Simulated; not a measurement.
Ge:
```
Ge
1.0
    0.00000     2.84993     2.84993
    2.84993     0.00000     2.84993
    2.84993     2.84993     0.00000
Ge
2
Direct
  0.50000   0.50000   0.50000
  0.75000   0.75000   0.75000
```

Relaxed with PBE+D3(BJ). Special points in fractions of this cell's reciprocal vectors: Γ (0.000, 0.000, 0.000); X (0.500, 0.000, 0.500); U (0.625, 0.250, 0.625); K (0.375, 0.375, 0.750); L (0.500, 0.500, 0.500); W (0.500, 0.250, 0.750).

Problem. List the band energies nearest the Fermi level at these points for the unnamed program at the PBE+D3(BJ) level (PAW).

Solution. In eV from the Fermi level; about four levels below and three above (degenerate sets whole), none deeper than 8.9 eV; points with the same levels are listed once.

| k | below | above |
|---|---|---|
| Γ | -0.19 -0.01 -0.01 -0.01 | 2.53 2.53 2.53 |
| X | -8.82 -8.82 -3.01 -3.01 | 0.76 0.76 9.31 9.31 |
| U | -8.24 -4.23 -2.58 | 1.16 4.02 7.06 |
| L | -7.51 -1.39 -1.39 | 0.10 3.71 3.71 |
| W | -8.73 -8.73 -3.81 -3.81 | 4.22 4.22 4.68 4.68 |

Space group Fd-3m (diamond). Symmetry was held in the PBE+D3(BJ) relaxation. The measured gap is 0.79 eV (static lattice; measured zero-point renormalisation of 52 meV added back; as given in Anna Miglio, Véronique Brousseau-Couture, Emile Godbout et al., npj Computational Materials (2020), arXiv:2011.12765), which this level misses. The Fermi level of a semimetal is unsure by some 0.05 eV on such meshes. Scalar-relativistic: spin–orbit coupling is off unless named, which matters more the heavier the elements.

Potentials: the later of the program's two PAW sets.
